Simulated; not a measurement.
**SiCF (sextet): one geometry, many settings**

What do other methods and options give for SiCF (sextet) at this geometry, and how long do they take?

The runs use an electronic-structure code, Gaussian basis; the settings change from run to run.

30 further runs of the same task are left out: 6 for a known fault of the program, 9 that didn't finish, 15 set aside as unsound or not needed.

### Step 1. The system

The geometry is a PBE0/def2-TZVP stationary point (not a proven minimum) of the parent state, kept for this charge and spin.

3 atoms, charge 0, spin multiplicity 6.

Atoms are counted from 1 here; the program's logs count them from 0.

Bond lengths: F1–C2 1.299 Å, C2–Si3 1.895 Å. Angles: F1–C2–Si3 122.9°.

### Step 2. HF/cc-pVDZ

File in.yaml:

```yaml
crystal:
  periodic: [false, false, false]
  atoms:
    - {symbol: F, position_ang: [0.000000, -0.229980, 1.548266]}
    - {symbol: C, position_ang: [0.000000, 0.558036, 0.515839]}
    - {symbol: Si, position_ang: [0.000000, -0.083073, -1.267920]}
basis:
  gaussian: {orbitals: cc-pVDZ}
magnetization: {spin_polarized: false, initial_magnetization: 5}
hamiltonian: {xc: hf}
scf: {lower_state_search: full}
output: {forces: true, orbitals: {seedname: orbitals}}
```

Run with:

```console
$ dft run in.yaml --threads 1 --pin off --events-out ev --progress --plain --max-ram 2393MiB
```

Output:

```text
Functional definition: HF
  name "HF"
  cite "Fock, Z. Phys. 61, 126 (1930) doi:10.1007/BF01340294"
  parent pbe
  exchange = exact_x
  correlation = 0
446 factors; integrals over basis functions are off by at most 1.0e-3 eV
mean field evaluation 1: about -11589.9414 eV, gradient 1.6e1 eV
mean field evaluation 2: about -11589.9476 eV, gradient 1.6e1 eV
mean field evaluation 4: about -11591.8947 eV, gradient 3.7e0 eV
mean field evaluation 8: about -11591.9588 eV, gradient 2.1e-1 eV
mean field evaluation 16: about -11514.3773 eV, gradient 1.1e2 eV
mean field evaluation 32: about -11535.8747 eV, gradient 1.2e2 eV
mean field evaluation 64: about -11521.5156 eV, gradient 1.6e2 eV
mean field evaluation 96: about -11523.2515 eV, gradient 1.6e2 eV
mean field evaluation 128: about -11591.9594 eV, gradient 1.2e-5 eV
mean field evaluation 160: about -11591.4510 eV, gradient 7.7e0 eV
mean field -11591.95941406 eV, -425.9966511543 hartree, gradient 2.3e-5 eV, S^2 8.750000; 5 other end points of the search recorded, 0 dependent functions left out
the calculation of the forces begins
reference -11591.95941406 eV, -425.9966511543 hartree; 17, 12 occupied and 29, 34 virtual orbitals, 446 factors
Total energy: -11591.95941406 eV, -425.9966511543 hartree
Atom 0 at     0.000000    -0.229980     1.548266 Å, force     0.000000    -0.570794     0.781920 eV/Å
Atom 1 at     0.000000     0.558036     0.515839 Å, force    -0.000000     0.682398    -0.429504 eV/Å
Atom 2 at     0.000000    -0.083073    -1.267920 Å, force    -0.000000    -0.111604    -0.352416 eV/Å
Dipole moment:     0.000000     0.028354    -0.305476 e Å
```

Wall time 1.3 s (1 thread of Arm Neoverse V1, shared host).

### Step 3. NEVPT2(5,9)/cc-pVDZ

Changes to in.yaml since step 2:

```diff
@@ -9,4 +9,4 @@
 magnetization: {spin_polarized: false, initial_magnetization: 5}
-hamiltonian: {xc: hf}
-scf: {lower_state_search: full}
-output: {forces: true, orbitals: {seedname: orbitals}}
+hamiltonian: {pseudopotentials: {relativity: scalar}}
+correlation: {method: sc_nevpt2, electrons: outside_noble_gas, active_space: {window: {electrons: 5, orbitals: 9}, states: [{multiplicity: 6, weights: [0.5, 1, 1, 0.5]}]}}
+output: {forces: true}
```

Launched as before.

Output:

```text
Functional definition: HF
  name "HF"
  cite "Fock, Z. Phys. 61, 126 (1930) doi:10.1007/BF01340294"
  parent pbe
  exchange = exact_x
  correlation = 0
840 factors; integrals over basis functions are off by at most 2.0e-7 eV
mean field evaluation 1: about -11607.2739 eV, gradient 1.6e1 eV
mean field evaluation 2: about -11607.2804 eV, gradient 1.6e1 eV
mean field evaluation 4: about -11609.2298 eV, gradient 3.7e0 eV
mean field evaluation 8: about -11609.2943 eV, gradient 2.1e-1 eV
mean field -11609.29489766 eV, -426.6337184263 hartree, gradient 3.4e-6 eV, S^2 8.750000; 0 other end points of the search recorded, 0 dependent functions left out
reference -11609.29489766 eV, -426.6337184263 hartree; 17, 12 occupied and 29, 34 virtual orbitals, 840 factors
state -11609.37874586 eV, -426.6367997909 hartree
state -11605.28328414 eV, -426.4862943485 hartree
state -11604.12343046 eV, -426.4436705121 hartree
state -11601.70091638 eV, -426.3546447618 hartree
state -11609.37874586 eV, -426.6367997909 hartree; corrected -11617.66863823 eV, -426.9414477164 hartree
state -11605.28328414 eV, -426.4862943485 hartree; corrected -11613.81053197 eV, -426.7996649263 hartree
state -11604.12343046 eV, -426.4436705121 hartree; corrected -11612.54640291 eV, -426.7532090403 hartree
state -11601.70091638 eV, -426.3546447618 hartree; corrected -11610.67115226 eV, -426.6842948499 hartree
the calculation of the forces begins
Total energy: -11613.50894337 eV, -426.7885817499 hartree
Relativity: scalar
Atom 0 at     0.000000    -0.229980     1.548266 Å, force    -0.000000    -1.022653     2.560503 eV/Å
Atom 1 at     0.000000     0.558036     0.515839 Å, force     0.000000     1.213762    -0.528408 eV/Å
Atom 2 at     0.000000    -0.083073    -1.267920 Å, force    -0.000000    -0.191109    -2.032095 eV/Å
Dipole moment:     0.000000    -0.010378    -0.074944 e Å
```

Run time: 6.5 s. Hardware: 1 thread of Arm Neoverse V1, shared host.

From the report: 66 determinants; active occupations (of the averaged states) 1.00, 0.99, 0.98, 0.67, 0.67, 0.52, 0.17, 0.00, 0.00.

### Step 4. CCSDT(Q)/B on ROHF/6-31G

File in.yaml:

```yaml
crystal:
  periodic: [false, false, false]
  atoms:
    - {symbol: F, position_ang: [0.000000, -0.229980, 1.548266]}
    - {symbol: C, position_ang: [0.000000, 0.558036, 0.515839]}
    - {symbol: Si, position_ang: [0.000000, -0.083073, -1.267920]}
basis:
  gaussian: {orbitals: 6-31G}
magnetization: {spin_polarized: false, initial_magnetization: 5}
correlation: {method: ccsdt_q_b, electrons: outside_noble_gas, diis_vectors: 2}
```

Launched as before.

Output:

```text
Functional definition: HF
  name "HF"
  cite "Fock, Z. Phys. 61, 126 (1930) doi:10.1007/BF01340294"
  parent pbe
  exchange = exact_x
  correlation = 0
633 factors; integrals over basis functions are off by at most 5.6e-8 eV
mean field evaluation 1: about -11587.5158 eV, gradient 1.5e1 eV
mean field evaluation 2: about -11587.7597 eV, gradient 1.5e1 eV
mean field evaluation 4: about -11589.7146 eV, gradient 3.6e0 eV
mean field evaluation 8: about -11589.7868 eV, gradient 2.0e-1 eV
mean field evaluation 16: about -11587.5150 eV, gradient 1.5e1 eV
mean field -11589.78729241 eV, -425.9168271561 hartree, gradient 1.5e-6 eV, S^2 8.750000; 0 other end points of the search recorded, 0 dependent functions left out
mean field evaluation 32: about -11589.8843 eV, gradient 2.2e-1 eV
7 core orbitals not correlated: weight in the atoms' cores, before any rotation towards them, 1.000 or more for the frozen orbitals, at most 0.000 for the correlated occupied ones
reference -11589.78729241 eV, -425.9168271561 hartree; 10, 5 occupied and 14, 19 virtual orbitals, 633 factors
second order -4.93248625 eV of doubles, -0.05945259 eV of singles
cycle   1  -5.07792245 eV  change   -8.5e-2 eV  update   8.1e-2
cycle   2  -5.32862942 eV  change   -2.5e-1 eV  update   3.7e-2
cycle   3  -5.48425885 eV  change   -1.6e-1 eV  update   2.3e-2
cycle   4  -5.48473219 eV  change   -4.7e-4 eV  update   7.2e-3
cycle   5  -5.49003080 eV  change   -5.3e-3 eV  update   4.0e-3
cycle   6  -5.48823210 eV  change    1.8e-3 eV  update   1.9e-3
cycle   7  -5.48660937 eV  change    1.6e-3 eV  update   7.2e-4
cycle   8  -5.48578356 eV  change    8.3e-4 eV  update   4.1e-4
cycle   9  -5.48547932 eV  change    3.0e-4 eV  update   2.5e-4
cycle  10  -5.48524614 eV  change    2.3e-4 eV  update   1.2e-4
cycle  11  -5.48517703 eV  change    6.9e-5 eV  update   8.0e-5
cycle  12  -5.48514256 eV  change    3.4e-5 eV  update   4.8e-5
cycle  13  -5.48511131 eV  change    3.1e-5 eV  update   3.2e-5
cycle  14  -5.48510495 eV  change    6.4e-6 eV  update   1.9e-5
cycle  15  -5.48509795 eV  change    7.0e-6 eV  update   1.0e-5
cycle  16  -5.48509135 eV  change    6.6e-6 eV  update   6.7e-6
cycle  17  -5.48509003 eV  change    1.3e-6 eV  update   4.1e-6
cycle  18  -5.48508699 eV  change    3.0e-6 eV  update   3.0e-6
cycle  19  -5.48508591 eV  change    1.1e-6 eV  update   1.6e-6
cycle  20  -5.48508536 eV  change    5.6e-7 eV  update   1.0e-6
cycle  21  -5.48508462 eV  change    7.3e-7 eV  update   6.2e-7
perturbative correction -0.00951620 eV, -0.0003497139 hartree
Total energy: -11595.28189323 eV, -426.1187500120 hartree
```

Run time: 10 s. Hardware: 1 thread of Arm Neoverse V1, shared host; peak memory 0.25 GiB.

From the report: correlation -5.4946 eV; T1 0.020; largest double amplitude 0.04.

### Step 5. BCCD(T) on UHF/cc-pVDZ

File in.yaml:

```yaml
crystal:
  periodic: [false, false, false]
  atoms:
    - {symbol: F, position_ang: [0.000000, -0.229980, 1.548266]}
    - {symbol: C, position_ang: [0.000000, 0.558036, 0.515839]}
    - {symbol: Si, position_ang: [0.000000, -0.083073, -1.267920]}
basis:
  gaussian: {orbitals: cc-pVDZ}
magnetization: {spin_polarized: true, initial_magnetization: 5}
correlation: {method: bccd_t, electrons: valence}
scf: {lower_state_search: full}
output: {forces: true}
```

The command is unchanged.

Output:

```text
Functional definition: HF
  name "HF"
  cite "Fock, Z. Phys. 61, 126 (1930) doi:10.1007/BF01340294"
  parent pbe
  exchange = exact_x
  correlation = 0
446 factors; integrals over basis functions are off by at most 1.0e-3 eV
mean field evaluation 1: about -11588.8735 eV, gradient 1.4e1 eV
mean field evaluation 2: about -11588.8808 eV, gradient 1.4e1 eV
mean field evaluation 4: about -11591.7258 eV, gradient 4.4e0 eV
mean field evaluation 8: about -11592.1046 eV, gradient 2.4e-1 eV
mean field evaluation 16: about -11592.0285 eV, gradient 2.0e0 eV
mean field evaluation 32: about -11587.9685 eV, gradient 3.4e-1 eV
mean field evaluation 64: about -11592.1056 eV, gradient 5.1e-4 eV
mean field evaluation 96: about -11585.5096 eV, gradient 2.5e0 eV
mean field -11592.10555695 eV, -426.0020218067 hartree, gradient 2.6e-6 eV, S^2 8.761504; 6 other end points of the search recorded, 0 dependent functions left out
7 core orbitals not correlated: weight in the atoms' cores, before any rotation towards them, 1.000 or more for the frozen orbitals, at most 0.000 for the correlated occupied ones
reference -11592.10555695 eV, -426.0020218067 hartree; 10, 5 occupied and 29, 34 virtual orbitals, 446 factors
second order -8.10117075 eV of doubles, -0.00000000 eV of singles
cycle   1  -8.38868637 eV  change   -2.9e-1 eV  update   8.2e-2
cycle   2  -8.63955465 eV  change   -2.5e-1 eV  update   3.1e-2
cycle   3  -8.71853242 eV  change   -7.9e-2 eV  update   2.2e-2
cycle   4  -8.70247400 eV  change    1.6e-2 eV  update   7.8e-3
cycle   5  -8.69802815 eV  change    4.4e-3 eV  update   2.8e-3
cycle   6  -8.69798493 eV  change    4.3e-5 eV  update   1.1e-3
cycle   7  -8.69773839 eV  change    2.5e-4 eV  update   4.6e-4
cycle   8  -8.69758532 eV  change    1.5e-4 eV  update   2.2e-4
cycle   9  -8.69765521 eV  change   -7.0e-5 eV  update   8.7e-5
cycle  10  -8.69765142 eV  change    3.8e-6 eV  update   3.8e-5
cycle  11  -8.69766262 eV  change   -1.1e-5 eV  update   2.0e-5
cycle  12  -8.69767588 eV  change   -1.3e-5 eV  update   8.4e-6
cycle  13  -8.69767808 eV  change   -2.2e-6 eV  update   4.0e-6
cycle  14  -8.69768048 eV  change   -2.4e-6 eV  update   1.6e-6
perturbative correction -0.24287055 eV, -0.0089253281 hartree
the calculation of the forces begins
Total energy: -11601.04610798 eV, -426.3305809970 hartree
Atom 0 at     0.000000    -0.229980     1.548266 Å, force    -0.000000    -1.035063     1.356810 eV/Å
Atom 1 at     0.000000     0.558036     0.515839 Å, force     0.000000     1.334244    -0.523520 eV/Å
Atom 2 at     0.000000    -0.083073    -1.267920 Å, force     0.000000    -0.299181    -0.833290 eV/Å
Dipole moment:    -0.000000    -0.019659    -0.178722 e Å
```

Wall time 7 s (1 thread of Arm Neoverse V1, shared host).

From the report: ⟨S²⟩ of the determinant 8.762 (pure sextet: 8.75); correlation -8.9406 eV; largest double amplitude 0.05.

### Step 6. CCSD(T) on ROHF/6-31++G**

File in.yaml:

```yaml
crystal:
  periodic: [false, false, false]
  atoms:
    - {symbol: F, position_ang: [0.000000, -0.229980, 1.548266]}
    - {symbol: C, position_ang: [0.000000, 0.558036, 0.515839]}
    - {symbol: Si, position_ang: [0.000000, -0.083073, -1.267920]}
basis:
  gaussian: {orbitals: "6-31++G**"}
magnetization: {spin_polarized: false, initial_magnetization: 5}
correlation: {method: ccsd_t, electrons: outside_noble_gas}
output: {forces: true}
```

Same command.

Output:

```text
Functional definition: HF
  name "HF"
  cite "Fock, Z. Phys. 61, 126 (1930) doi:10.1007/BF01340294"
  parent pbe
  exchange = exact_x
  correlation = 0
508 factors; integrals over basis functions are off by at most 1.0e-3 eV
mean field evaluation 1: about -11588.9651 eV, gradient 1.6e1 eV
mean field evaluation 2: about -11589.0295 eV, gradient 1.6e1 eV
mean field evaluation 4: about -11591.4619 eV, gradient 4.1e0 eV
mean field evaluation 8: about -11591.5560 eV, gradient 2.3e-1 eV
mean field evaluation 16: about -11588.9641 eV, gradient 1.6e1 eV
mean field -11591.55676930 eV, -425.9818542322 hartree, gradient 2.1e-6 eV, S^2 8.750000; 0 other end points of the search recorded, 0 dependent functions left out
mean field evaluation 32: about -11591.6991 eV, gradient 2.5e-1 eV
7 core orbitals not correlated: weight in the atoms' cores, before any rotation towards them, 1.000 or more for the frozen orbitals, at most 0.000 for the correlated occupied ones
reference -11591.55676930 eV, -425.9818542322 hartree; 10, 5 occupied and 44, 49 virtual orbitals, 508 factors
second order -7.79403955 eV of doubles, -0.08986638 eV of singles
cycle   1  -8.04888868 eV  change   -1.6e-1 eV  update   8.9e-2
cycle   2  -8.31943455 eV  change   -2.7e-1 eV  update   3.0e-2
cycle   3  -8.40983149 eV  change   -9.0e-2 eV  update   2.0e-2
cycle   4  -8.40899628 eV  change    8.4e-4 eV  update   6.6e-3
cycle   5  -8.40897700 eV  change    1.9e-5 eV  update   2.8e-3
cycle   6  -8.40985135 eV  change   -8.7e-4 eV  update   9.5e-4
cycle   7  -8.40985429 eV  change   -2.9e-6 eV  update   3.7e-4
cycle   8  -8.40982314 eV  change    3.1e-5 eV  update   1.7e-4
cycle   9  -8.40985803 eV  change   -3.5e-5 eV  update   6.7e-5
cycle  10  -8.40984591 eV  change    1.2e-5 eV  update   2.7e-5
cycle  11  -8.40984379 eV  change    2.1e-6 eV  update   1.3e-5
cycle  12  -8.40984864 eV  change   -4.9e-6 eV  update   5.7e-6
cycle  13  -8.40984987 eV  change   -1.2e-6 eV  update   2.7e-6
cycle  14  -8.40985113 eV  change   -1.3e-6 eV  update   1.2e-6
perturbative correction -0.23050208 eV, -0.0084707952 hartree
the calculation of the forces begins
Total energy: -11600.19712250 eV, -426.2993813559 hartree
Atom 0 at     0.000000    -0.229980     1.548266 Å, force    -0.000000    -1.306314     1.684646 eV/Å
Atom 1 at     0.000000     0.558036     0.515839 Å, force     0.000000     1.489001    -1.209344 eV/Å
Atom 2 at     0.000000    -0.083073    -1.267920 Å, force    -0.000000    -0.182687    -0.475303 eV/Å
Dipole moment:     0.000000    -0.021880    -0.258707 e Å
```

It took 13 s on 1 thread of Arm Neoverse V1, shared host; peak memory 0.26 GiB.

From the report: correlation -8.6404 eV; T1 0.025; largest double amplitude 0.03.

### Step 7. All runs side by side

Where basis and cores are those of an earlier UCCSDT(Q)/cc-pVDZ run (-11601.0877 eV), and the state is the same kind, the miss against it is given.

```tsv
level	correlated	functions	energy (eV)	from UCCSDT(Q) (meV)	time
HF/cc-pVDZ		46	-11591.9594	9128.3	1.3 s
NEVPT2(5,9)/cc-pVDZ (mean of several states, relativity set)	outside noble gas	46	-11613.5089		6.5 s
CCSDT(Q)/B on ROHF/6-31G	outside noble gas	31	-11595.2819		10 s
BCCD(T) on UHF/cc-pVDZ	valence	46	-11601.0461	41.6	7 s
CCSD(T) on ROHF/6-31++G**	outside noble gas	61	-11600.1971		13 s
```

### Step 8. Results

```
quantity                            value
    runs                                5
quickest                HF/cc-pVDZ, 1.3 s
 slowest  CCSD(T) on ROHF/6-31++G**, 13 s
```

In words: Total energies in different bases, with other cores or another treatment of relativity can't be set against each other. CCSD(T) on ROHF/6-31++G** took 10 times as long as HF/cc-pVDZ; the jobs differ in more than the method. Hartree-Fock, CASSCF and CASCI lack dynamic correlation by design.
